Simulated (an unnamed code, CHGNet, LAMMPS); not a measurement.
**Lattice parameter c of rutile GeO2: levels of theory against measurement**

Reference value: 2.862 Å (measured, room temperature, no zero-point or thermal correction; as tabulated in Hiroi (2015), arXiv:1503.02262).

```tsv
level (code)	value (Å)	difference (%)
ionic model pedone2006 (rigid ions, LAMMPS)	2.880	+0.63
CHGNet-r²SCAN	2.877	+0.52
LDA (unnamed code)	2.865	+0.10
PBE (unnamed code)	2.905	+1.50
PBEsol (unnamed code)	2.884	+0.77
PBE-D3(BJ) (unnamed code)	2.899	+1.29
PBE-D4 (unnamed code)	2.898	+1.26
rVV10 (unnamed code)	2.933	+2.48
r²SCAN (unnamed code)	2.870	+0.28
r²SCAN-D4 (unnamed code)	2.867	+0.17
r²SCAN+rVV10 (unnamed code)	2.869	+0.24
HSE06 (unnamed code)	2.862	0.00
```

Leaving aside ionic model pedone2006 (such potentials are often fitted to it): The reference is not for a static lattice or low temperature, so close values are not ranked against it. Off by more than 1.75 %, or 2.45 % on the side where a correction would as a rule narrow the miss (bounds picked here): rVV10 (+2.48 %).

The measured value isn't corrected to a static lattice, so vibrations enter the comparison.  Cutoffs and k meshes differ between the levels. The unnamed code's density-functional and Hartree–Fock values are scalar-relativistic unless marked +SOC, with PAW data made under PBE.

Empirical potentials (ionic model pedone2006) are fitted to chosen data: where that held the value shown, agreement is built in, and what lay outside the fit can be far off. Machine-learned potentials (CHGNet-r²SCAN) are trained on DFT data: a solid inside that data is no test of them.

Differences are worked out from the printed values.

The unnamed code is a first-principles code.
